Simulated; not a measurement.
**SiPH₃ (quintet): one geometry, many settings**

Aim: run SiPH₃ (quintet) at one geometry under a spread of methods and options, and see what each costs and gives.

Method: the settings change from run to run; program: unnamed code, Gaussian basis.

17 further runs of the same task are left out: 8 that didn't finish, 9 set aside as unsound or not needed. Runs told in other sessions of the task aren't counted.

## (1) The geometry

The geometry is a PBE0/def2-TZVP stationary point (not a proven minimum) of the parent state, kept for this charge and spin.

5 atoms, charge 0, spin multiplicity 5.

Atoms are counted from 1 here; the program's logs count them from 0.

Bond lengths: Si1–P2 2.245 Å, Si1–H3 1.494 Å, Si1–H4 1.494 Å, P2–H5 1.424 Å. Angles: P2–Si1–H3 109.9°, P2–Si1–H4 109.9°, H3–Si1–H4 107.8°, Si1–P2–H5 95.3°.

Geometry (Å):

```
Si   -0.1152    0.0000    1.1364
P     0.1106    0.0000   -1.0974
H     0.5486   -1.2064    1.7149
H     0.5486    1.2064    1.7149
H    -1.2866    0.0000   -1.3719
```

## (2) MRCISD+Q(8,6)/6-31G

Contents of in.yaml:

```yaml
crystal:
  periodic: [false, false, false]
  atoms:
    - {symbol: Si, position_ang: [-0.115193, 0.000000, 1.136422]}
    - {symbol: P, position_ang: [0.110612, 0.000000, -1.097420]}
    - {symbol: H, position_ang: [0.548626, -1.206414, 1.714912]}
    - {symbol: H, position_ang: [0.548640, 1.206407, 1.714913]}
    - {symbol: H, position_ang: [-1.286574, 0.000008, -1.371929]}
basis:
  gaussian: {orbitals: 6-31G}
magnetization: {spin_polarized: false, initial_magnetization: 4}
correlation: {method: fic_mrcisd_q, electrons: outside_noble_gas, active_space: {window: {electrons: 8, orbitals: 6}}}
```

On the command line:

```sh
dft run in.yaml --threads 1 --pin off --events-out ev --progress --plain --max-ram 2393MiB
```

Log:

```text
Functional definition: HF
  name "HF"
  cite "Fock, Z. Phys. 61, 126 (1930) doi:10.1007/BF01340294"
  parent pbe
  exchange = exact_x
  correlation = 0
376 factors; integrals over basis functions are off by at most 2.5e-4 eV
mean field evaluation 1: about -17170.0478 eV, gradient 1.0e1 eV
mean field evaluation 2: about -17170.0558 eV, gradient 1.0e1 eV
mean field evaluation 4: about -17171.2826 eV, gradient 1.1e0 eV
mean field evaluation 8: about -17171.3198 eV, gradient 1.7e-3 eV
mean field evaluation 16: about -17170.6706 eV, gradient 7.7e-1 eV
a density is far from that of the atoms, so the factors are made again for it
408 factors; integrals over basis functions are off by at most 6.1e-5 eV
mean field evaluation 32: about -17171.3207 eV, gradient 3.1e-6 eV
mean field evaluation 64: about -17171.3085 eV, gradient 3.7e-1 eV
mean field -17171.32067651 eV, -631.0343957226 hartree, gradient 3.1e-6 eV, S^2 6.000000; 4 other end points of the search recorded, 0 dependent functions left out
reference -17171.32067651 eV, -631.0343957226 hartree; 18, 14 occupied and 14, 18 virtual orbitals, 408 factors
state -17171.33301282 eV, -631.0348490734 hartree
contracted CI cycle   1: correlation 0.00000000 eV, 0.0000000000 hartree, residual 1.06e1 eV
contracted CI cycle   2: correlation -2.60343383 eV, -0.0956744286 hartree, residual 2.04e0 eV
contracted CI cycle   3: correlation -2.72702247 eV, -0.1002162273 hartree, residual 5.85e-1 eV
contracted CI cycle   4: correlation -2.73693567 eV, -0.1005805306 hartree, residual 1.68e-1 eV
contracted CI cycle   5: correlation -2.73789278 eV, -0.1006157040 hartree, residual 6.06e-2 eV
contracted CI cycle   6: correlation -2.73803600 eV, -0.1006209672 hartree, residual 2.58e-2 eV
contracted CI cycle   7: correlation -2.73806572 eV, -0.1006220592 hartree, residual 1.37e-2 eV
contracted CI cycle   8: correlation -2.73807280 eV, -0.1006223193 hartree, residual 6.01e-3 eV
contracted CI cycle   9: correlation -2.73807409 eV, -0.1006223669 hartree, residual 2.58e-3 eV
contracted CI cycle  10: correlation -2.73807435 eV, -0.1006223765 hartree, residual 1.18e-3 eV
state -17171.33301282 eV, -631.0348490734 hartree; corrected -17174.29657323 eV, -631.1437579099 hartree
Total energy: -17174.29657323 eV, -631.1437579099 hartree
```

It took 2.5 s on 1 thread of Arm Neoverse V2, shared host.

From the report: 10 determinants; active occupations 2.00, 2.00, 1.00, 1.00, 1.00, 1.00.

## (3) MP2 on ROHF/6-31G*

Edit in.yaml of step 2 so:

```diff
@@ -9,4 +9,5 @@
 basis:
-  gaussian: {orbitals: 6-31G}
+  gaussian: {orbitals: "6-31G*"}
 magnetization: {spin_polarized: false, initial_magnetization: 4}
-correlation: {method: fic_mrcisd_q, electrons: outside_noble_gas, active_space: {window: {electrons: 8, orbitals: 6}}}
+hamiltonian: {pseudopotentials: {relativity: none}}
+correlation: {method: mp2, electrons: outside_noble_gas}
```

Launched as before.

Log:

```text
Functional definition: HF
  name "HF"
  cite "Fock, Z. Phys. 61, 126 (1930) doi:10.1007/BF01340294"
  parent pbe
  exchange = exact_x
  correlation = 0
426 factors; integrals over basis functions are off by at most 1.0e-3 eV
mean field evaluation 1: about -17171.4863 eV, gradient 1.1e1 eV
mean field evaluation 2: about -17171.5647 eV, gradient 1.1e1 eV
mean field evaluation 4: about -17172.9132 eV, gradient 1.7e0 eV
mean field evaluation 8: about -17173.0129 eV, gradient 5.3e-1 eV
mean field evaluation 16: about -17173.0534 eV, gradient 7.9e-3 eV
mean field evaluation 32: about -17173.0482 eV, gradient 2.2e-1 eV
mean field evaluation 64: about -17173.0489 eV, gradient 2.3e-1 eV
mean field -17173.05338890 eV, -631.0980717283 hartree, gradient 2.1e-6 eV, S^2 6.000000; 4 other end points of the search recorded, 0 dependent functions left out
mean field evaluation 96: about -17171.9240 eV, gradient 6.2e0 eV
10 core orbitals not correlated: weight in the atoms' cores, before any rotation towards them, 1.000 or more for the frozen orbitals, at most 0.000 for the correlated occupied ones
reference -17173.05338890 eV, -631.0980717283 hartree; 8, 4 occupied and 26, 30 virtual orbitals, 426 factors
second order -3.85614474 eV of doubles, -0.08384461 eV of singles
Total energy: -17176.99337825 eV, -631.2428636664 hartree
```

Wall time 1.1 s (1 thread of Arm Neoverse V2, shared host).

## (4) NEVPT2(6,8)/STO-3G

Edit in.yaml of step 3 so:

```diff
@@ -9,5 +9,6 @@
 basis:
-  gaussian: {orbitals: "6-31G*"}
+  gaussian: {orbitals: STO-3G}
 magnetization: {spin_polarized: false, initial_magnetization: 4}
-hamiltonian: {pseudopotentials: {relativity: none}}
-correlation: {method: mp2, electrons: outside_noble_gas}
+hamiltonian: {pseudopotentials: {relativity: scalar}}
+correlation: {method: sc_nevpt2, electrons: valence, active_space: {window: {electrons: 6, orbitals: 8}}}
+scf: {lower_state_search: full}
```

The command is unchanged.

Log:

```text
Functional definition: HF
  name "HF"
  cite "Fock, Z. Phys. 61, 126 (1930) doi:10.1007/BF01340294"
  parent pbe
  exchange = exact_x
  correlation = 0
228 factors; integrals over basis functions are off by at most 2.2e-5 eV
mean field evaluation 1: about -17005.9045 eV, gradient 6.3e0 eV
mean field evaluation 2: about -17005.9415 eV, gradient 6.3e0 eV
mean field evaluation 4: about -17006.7288 eV, gradient 4.3e-1 eV
mean field evaluation 8: about -17006.7330 eV, gradient 2.3e-6 eV
mean field evaluation 16: about -16947.7039 eV, gradient 7.2e1 eV
mean field evaluation 32: about -16959.8991 eV, gradient 4.9e1 eV
mean field evaluation 64: about -17006.6895 eV, gradient 7.1e-1 eV
mean field evaluation 96: about -17006.7330 eV, gradient 3.0e-5 eV
mean field -17006.73302451 eV, -624.9859110731 hartree, gradient 8.2e-6 eV, S^2 6.000000; 5 other end points of the search recorded, 0 dependent functions left out
reference -17006.73302451 eV, -624.9859110731 hartree; 18, 14 occupied and 3, 7 virtual orbitals, 228 factors
state -17007.27157248 eV, -625.0057023459 hartree
state -17007.27157248 eV, -625.0057023459 hartree; corrected -17007.96028166 eV, -625.0310119413 hartree
Total energy: -17007.96028166 eV, -625.0310119413 hartree
Relativity: scalar
```

It took 1.6 s on 1 thread of Arm Neoverse V2, shared host.

From the report: 448 determinants; active occupations 1.97, 1.00, 1.00, 1.00, 1.00, 0.03, 0.00, 0.00.

## (5) HF (ROHF)/def2-mTZVP

Edit in.yaml of step 4 so:

```diff
@@ -9,6 +9,6 @@
 basis:
-  gaussian: {orbitals: STO-3G}
+  gaussian: {orbitals: def2-mTZVP}
 magnetization: {spin_polarized: false, initial_magnetization: 4}
-hamiltonian: {pseudopotentials: {relativity: scalar}}
-correlation: {method: sc_nevpt2, electrons: valence, active_space: {window: {electrons: 6, orbitals: 8}}}
+hamiltonian: {xc: hf}
 scf: {lower_state_search: full}
+output: {forces: true, orbitals: {seedname: orbitals}}
```

Same command.

Log:

```text
Functional definition: HF
  name "HF"
  cite "Fock, Z. Phys. 61, 126 (1930) doi:10.1007/BF01340294"
  parent pbe
  exchange = exact_x
  correlation = 0
465 factors; integrals over basis functions are off by at most 9.0e-4 eV
mean field evaluation 1: about -17172.3627 eV, gradient 1.1e1 eV
mean field evaluation 2: about -17172.3672 eV, gradient 1.1e1 eV
mean field evaluation 4: about -17173.8525 eV, gradient 1.9e0 eV
mean field evaluation 8: about -17174.0767 eV, gradient 3.9e-1 eV
mean field evaluation 16: about -17174.1556 eV, gradient 2.1e-2 eV
mean field evaluation 32: about -17174.1536 eV, gradient 1.2e-1 eV
mean field evaluation 64: about -17173.6595 eV, gradient 1.3e0 eV
mean field evaluation 96: about -17133.4828 eV, gradient 4.7e1 eV
mean field evaluation 128: about -17174.0877 eV, gradient 3.3e-1 eV
mean field evaluation 160: about -17173.9086 eV, gradient 2.8e0 eV
mean field evaluation 192: about -17174.1556 eV, gradient 2.0e-5 eV
mean field -17174.15558836 eV, -631.1385768113 hartree, gradient 1.0e-5 eV, S^2 6.000000; 6 other end points of the search recorded, 0 dependent functions left out
the calculation of the forces begins
reference -17174.15558836 eV, -631.1385768113 hartree; 18, 14 occupied and 35, 39 virtual orbitals, 465 factors
Total energy: -17174.15558836 eV, -631.1385768113 hartree
Atom 0 at    -0.115193     0.000000     1.136422 Å, force     0.440091    -0.000003     2.232363 eV/Å
Atom 1 at     0.110612     0.000000    -1.097420 Å, force     2.462817    -0.000014    -1.048437 eV/Å
Atom 2 at     0.548626    -1.206414     1.714912 Å, force    -0.309358     0.188378    -0.348735 eV/Å
Atom 3 at     0.548640     1.206407     1.714913 Å, force    -0.309360    -0.188374    -0.348735 eV/Å
Atom 4 at    -1.286574     0.000008    -1.371929 Å, force    -2.284189     0.000013    -0.486457 eV/Å
Dipole moment:     0.126340    -0.000001     0.084065 e Å
```

It took 1.8 s on 1 thread of Arm Neoverse V2, shared host.

## (6) CCSD on UHF/6-31G

Edit in.yaml of step 5 so:

```diff
@@ -9,6 +9,5 @@
 basis:
-  gaussian: {orbitals: def2-mTZVP}
-magnetization: {spin_polarized: false, initial_magnetization: 4}
-hamiltonian: {xc: hf}
-scf: {lower_state_search: full}
-output: {forces: true, orbitals: {seedname: orbitals}}
+  gaussian: {orbitals: 6-31G}
+magnetization: {spin_polarized: true, initial_magnetization: 4}
+correlation: {method: ccsd, electrons: valence}
+output: {forces: true}
```

The command is unchanged.

Log:

```text
Functional definition: HF
  name "HF"
  cite "Fock, Z. Phys. 61, 126 (1930) doi:10.1007/BF01340294"
  parent pbe
  exchange = exact_x
  correlation = 0
376 factors; integrals over basis functions are off by at most 2.5e-4 eV
mean field evaluation 1: about -17170.2687 eV, gradient 7.8e0 eV
mean field evaluation 2: about -17170.2790 eV, gradient 7.8e0 eV
mean field evaluation 4: about -17171.3161 eV, gradient 1.3e0 eV
mean field evaluation 8: about -17171.4285 eV, gradient 1.3e-2 eV
mean field evaluation 16: about -17171.3021 eV, gradient 1.3e0 eV
mean field evaluation 32: about -17171.4254 eV, gradient 4.5e-1 eV
mean field evaluation 64: about -17170.7407 eV, gradient 2.2e-1 eV
mean field evaluation 96: about -17170.7264 eV, gradient 2.4e-1 eV
mean field evaluation 128: about -17170.7495 eV, gradient 2.0e-1 eV
a density is far from that of the atoms, so the factors are made again for it
407 factors; integrals over basis functions are off by at most 7.3e-5 eV
mean field evaluation 160: about -17170.8760 eV, gradient 1.2e0 eV
mean field evaluation 192: about -17170.7268 eV, gradient 8.7e-2 eV
mean field evaluation 224: about -17170.7279 eV, gradient 2.5e-1 eV
mean field evaluation 256: about -17170.7561 eV, gradient 4.8e-1 eV
mean field -17171.42871568 eV, -631.0383660887 hartree, gradient 1.4e-6 eV, S^2 6.021348; 5 other end points of the search recorded, 0 dependent functions left out
10 core orbitals not correlated: weight in the atoms' cores, before any rotation towards them, 1.000 or more for the frozen orbitals, at most 0.000 for the correlated occupied ones
reference -17171.42871568 eV, -631.0383660887 hartree; 8, 4 occupied and 14, 18 virtual orbitals, 407 factors
second order -2.02580592 eV of doubles, -0.00000000 eV of singles
cycle   1  -2.52956745 eV  change   -5.0e-1 eV  update   6.5e-2
cycle   2  -2.79210392 eV  change   -2.6e-1 eV  update   3.0e-2
cycle   3  -2.81157730 eV  change   -1.9e-2 eV  update   1.1e-2
cycle   4  -2.81611283 eV  change   -4.5e-3 eV  update   5.4e-3
cycle   5  -2.81689948 eV  change   -7.9e-4 eV  update   3.3e-3
cycle   6  -2.81704254 eV  change   -1.4e-4 eV  update   2.3e-3
cycle   7  -2.81840832 eV  change   -1.4e-3 eV  update   1.3e-3
cycle   8  -2.81797962 eV  change    4.3e-4 eV  update   6.5e-4
cycle   9  -2.81777721 eV  change    2.0e-4 eV  update   3.8e-4
cycle  10  -2.81792985 eV  change   -1.5e-4 eV  update   2.1e-4
cycle  11  -2.81802164 eV  change   -9.2e-5 eV  update   9.9e-5
cycle  12  -2.81797843 eV  change    4.3e-5 eV  update   4.4e-5
cycle  13  -2.81795700 eV  change    2.1e-5 eV  update   2.0e-5
cycle  14  -2.81797334 eV  change   -1.6e-5 eV  update   9.6e-6
cycle  15  -2.81798035 eV  change   -7.0e-6 eV  update   3.5e-6
cycle  16  -2.81797950 eV  change    8.5e-7 eV  update   1.8e-6
cycle  17  -2.81797793 eV  change    1.6e-6 eV  update   9.2e-7
cycle  18  -2.81797744 eV  change    4.9e-7 eV  update   4.6e-7
the calculation of the forces begins
Total energy: -17174.24669312 eV, -631.1419248497 hartree
Atom 0 at    -0.115193     0.000000     1.136422 Å, force    -0.219106    -0.000002     7.591297 eV/Å
Atom 1 at     0.110612     0.000000    -1.097420 Å, force     0.774122    -0.000002    -6.872849 eV/Å
Atom 2 at     0.548626    -1.206414     1.714912 Å, force    -0.033044    -0.584106     0.046117 eV/Å
Atom 3 at     0.548640     1.206407     1.714913 Å, force    -0.033038     0.584106     0.046117 eV/Å
Atom 4 at    -1.286574     0.000008    -1.371929 Å, force    -0.488933     0.000003    -0.810683 eV/Å
Dipole moment:    -0.040404     0.000000    -0.658087 e Å
```

Wall time 3 s (1 thread of Arm Neoverse V2, shared host).

From the report: ⟨S²⟩ of the determinant 6.021 (pure quintet: 6.00); correlation -2.8180 eV; T1 0.019; largest double amplitude 0.05.

## (7) BCCD on ROHF/6-31G

Edit in.yaml of step 6 so:

```diff
@@ -9,5 +9,5 @@
 basis:
-  gaussian: {orbitals: 6-31G}
-magnetization: {spin_polarized: true, initial_magnetization: 4}
-correlation: {method: ccsd, electrons: valence}
+  gaussian: {orbitals: 6-31G, fitting: {mean_field: def2-universal-jkfit}}
+magnetization: {spin_polarized: false, initial_magnetization: 4}
+correlation: {method: bccd, electrons: outside_noble_gas}
 output: {forces: true}
```

The command is unchanged.

Log:

```text
Functional definition: HF
  name "HF"
  cite "Fock, Z. Phys. 61, 126 (1930) doi:10.1007/BF01340294"
  parent pbe
  exchange = exact_x
  correlation = 0
310 factors; integrals over basis functions are off by at most 8.8e-2 eV
mean field evaluation 1: about -17170.0563 eV, gradient 1.0e1 eV
mean field evaluation 2: about -17171.1696 eV, gradient 3.1e0 eV
mean field evaluation 4: about -17171.3094 eV, gradient 4.1e-1 eV
mean field evaluation 8: about -17171.3196 eV, gradient 1.2e-6 eV
mean field evaluation 16: about -17170.6684 eV, gradient 8.0e-1 eV
mean field evaluation 32: about -17171.0480 eV, gradient 4.9e0 eV
mean field evaluation 64: about -17167.9367 eV, gradient 1.1e0 eV
mean field evaluation 96: about -17167.5579 eV, gradient 9.5e-1 eV
mean field evaluation 128: about -17170.6629 eV, gradient 3.2e-1 eV
mean field -17171.31960719 eV, -631.0343564258 hartree, gradient 1.2e-6 eV, S^2 6.000000; 5 other end points of the search recorded, 0 dependent functions left out
mean field evaluation 160: about -17171.4198 eV, gradient 3.5e-1 eV
determinant -17171.31960719 eV, -631.0343564258 hartree, with singles and doubles -17174.24540326 eV, -631.1418774481 hartree
determinant -17169.17409152 eV, -630.9555101791 hartree, with singles and doubles -17172.04443042 eV, -631.0609931880 hartree
determinant -17167.95776901 eV, -630.9108111516 hartree, with singles and doubles -17171.33125436 eV, -631.0347844512 hartree
10 core orbitals not correlated: weight in the atoms' cores, before any rotation towards them, 1.000 or more for the frozen orbitals, at most 0.000 for the correlated occupied ones
reference -17171.31960719 eV, -631.0343564258 hartree; 8, 4 occupied and 14, 18 virtual orbitals, 310 factors
second order -2.05342023 eV of doubles, -0.05329758 eV of singles
cycle   1  -2.92687738 eV  change   -1.1e-3 eV  update   4.3e-3
cycle   2  -2.92470910 eV  change    2.2e-3 eV  update   2.5e-3
cycle   3  -2.92404251 eV  change    6.7e-4 eV  update   1.8e-3
cycle   4  -2.92419854 eV  change   -1.6e-4 eV  update   1.2e-3
cycle   5  -2.92414527 eV  change    5.3e-5 eV  update   7.7e-4
cycle   6  -2.92428207 eV  change   -1.4e-4 eV  update   3.2e-4
cycle   7  -2.92440517 eV  change   -1.2e-4 eV  update   1.2e-4
cycle   8  -2.92442186 eV  change   -1.7e-5 eV  update   5.8e-5
cycle   9  -2.92441452 eV  change    7.3e-6 eV  update   3.1e-5
cycle  10  -2.92441602 eV  change   -1.5e-6 eV  update   1.6e-5
cycle  11  -2.92441805 eV  change   -2.0e-6 eV  update   7.5e-6
cycle  12  -2.92441725 eV  change    7.9e-7 eV  update   3.3e-6
cycle  13  -2.92441580 eV  change    1.5e-6 eV  update   1.3e-6
cycle  14  -2.92441537 eV  change    4.3e-7 eV  update   5.7e-7
the calculation of the forces begins
Total energy: -17174.24402256 eV, -631.1418267083 hartree
Atom 0 at    -0.115193     0.000000     1.136422 Å, force    -0.221198    -0.000002     7.592168 eV/Å
Atom 1 at     0.110612     0.000000    -1.097420 Å, force     0.775761    -0.000002    -6.874836 eV/Å
Atom 2 at     0.548626    -1.206414     1.714912 Å, force    -0.032382    -0.585647     0.046403 eV/Å
Atom 3 at     0.548640     1.206407     1.714913 Å, force    -0.032376     0.585647     0.046403 eV/Å
Atom 4 at    -1.286574     0.000008    -1.371929 Å, force    -0.489806     0.000003    -0.810137 eV/Å
Dipole moment:    -0.040488     0.000000    -0.659130 e Å
```

It took 1.9 s on 1 thread of Arm Neoverse V2, shared host.

From the report: correlation -2.9244 eV; largest double amplitude 0.05.

## (8) CCSDT(Q)/B on UHF/STO-3G

Edit in.yaml of step 7 so:

```diff
@@ -9,5 +9,5 @@
 basis:
-  gaussian: {orbitals: 6-31G, fitting: {mean_field: def2-universal-jkfit}}
-magnetization: {spin_polarized: false, initial_magnetization: 4}
-correlation: {method: bccd, electrons: outside_noble_gas}
+  gaussian: {orbitals: STO-3G, fitting: {mean_field: def2-universal-jkfit}}
+magnetization: {spin_polarized: true, initial_magnetization: 4}
+correlation: {method: ccsdt_q_b, electrons: outside_noble_gas}
 output: {forces: true}
```

Same command.

Log:

```text
Functional definition: HF
  name "HF"
  cite "Fock, Z. Phys. 61, 126 (1930) doi:10.1007/BF01340294"
  parent pbe
  exchange = exact_x
  correlation = 0
310 factors; integrals over basis functions are off by at most 8.1e-3 eV
mean field evaluation 1: about -16976.1544 eV, gradient 6.1e0 eV
mean field evaluation 2: about -16976.7981 eV, gradient 2.8e0 eV
mean field evaluation 4: about -16977.0699 eV, gradient 6.2e-1 eV
mean field evaluation 8: about -16976.1531 eV, gradient 6.1e0 eV
mean field evaluation 16: about -16960.8442 eV, gradient 8.4e0 eV
mean field evaluation 32: about -16975.2102 eV, gradient 8.5e-1 eV
mean field -16977.08425949 eV, -623.8963390554 hartree, gradient 2.4e-6 eV, S^2 6.016878; 0 other end points of the search recorded, 0 dependent functions left out
10 core orbitals not correlated: weight in the atoms' cores, before any rotation towards them, 1.000 or more for the frozen orbitals, at most 0.000 for the correlated occupied ones
reference -16977.08425949 eV, -623.8963390554 hartree; 8, 4 occupied and 3, 7 virtual orbitals, 310 factors
second order -1.09113441 eV of doubles, -0.00000000 eV of singles
cycle   1  -1.48338963 eV  change   -3.9e-1 eV  update   5.8e-2
cycle   2  -1.74597870 eV  change   -2.6e-1 eV  update   2.7e-2
cycle   3  -1.76551994 eV  change   -2.0e-2 eV  update   8.4e-3
cycle   4  -1.77194444 eV  change   -6.4e-3 eV  update   2.9e-3
cycle   5  -1.77111040 eV  change    8.3e-4 eV  update   1.4e-3
cycle   6  -1.77093976 eV  change    1.7e-4 eV  update   8.6e-4
cycle   7  -1.77168178 eV  change   -7.4e-4 eV  update   5.7e-4
cycle   8  -1.77130104 eV  change    3.8e-4 eV  update   3.8e-4
cycle   9  -1.77138613 eV  change   -8.5e-5 eV  update   2.5e-4
cycle  10  -1.77144490 eV  change   -5.9e-5 eV  update   1.5e-4
cycle  11  -1.77149743 eV  change   -5.3e-5 eV  update   8.4e-5
cycle  12  -1.77145867 eV  change    3.9e-5 eV  update   4.2e-5
cycle  13  -1.77144099 eV  change    1.8e-5 eV  update   2.2e-5
cycle  14  -1.77145248 eV  change   -1.1e-5 eV  update   1.3e-5
cycle  15  -1.77145548 eV  change   -3.0e-6 eV  update   7.1e-6
cycle  16  -1.77145444 eV  change    1.0e-6 eV  update   4.3e-6
cycle  17  -1.77145219 eV  change    2.3e-6 eV  update   2.5e-6
cycle  18  -1.77145136 eV  change    8.3e-7 eV  update   1.3e-6
perturbative correction -0.00016481 eV, -0.0000060568 hartree
the calculation of the forces begins
Total energy: -16978.85587567 eV, -623.9614447490 hartree
Atom 0 at    -0.115193     0.000000     1.136422 Å, force     0.646115    -0.000008    11.715615 eV/Å
Atom 1 at     0.110612     0.000000    -1.097420 Å, force     0.616697     0.000001   -11.446156 eV/Å
Atom 2 at     0.548626    -1.206414     1.714912 Å, force    -0.676738     0.508441    -0.032436 eV/Å
Atom 3 at     0.548640     1.206407     1.714913 Å, force    -0.676744    -0.508433    -0.032436 eV/Å
Atom 4 at    -1.286574     0.000008    -1.371929 Å, force     0.090670    -0.000000    -0.204586 eV/Å
Dipole moment:    -0.172148     0.000001    -0.474819 e Å
```

It took 9.5 s on 1 thread of Arm Neoverse V2, shared host; peak memory 0.28 GiB.

From the report: ⟨S²⟩ of the determinant 6.017 (pure quintet: 6.00); correlation -1.7716 eV; T1 0.007; largest double amplitude 0.08.

[end of part 1 of 2]
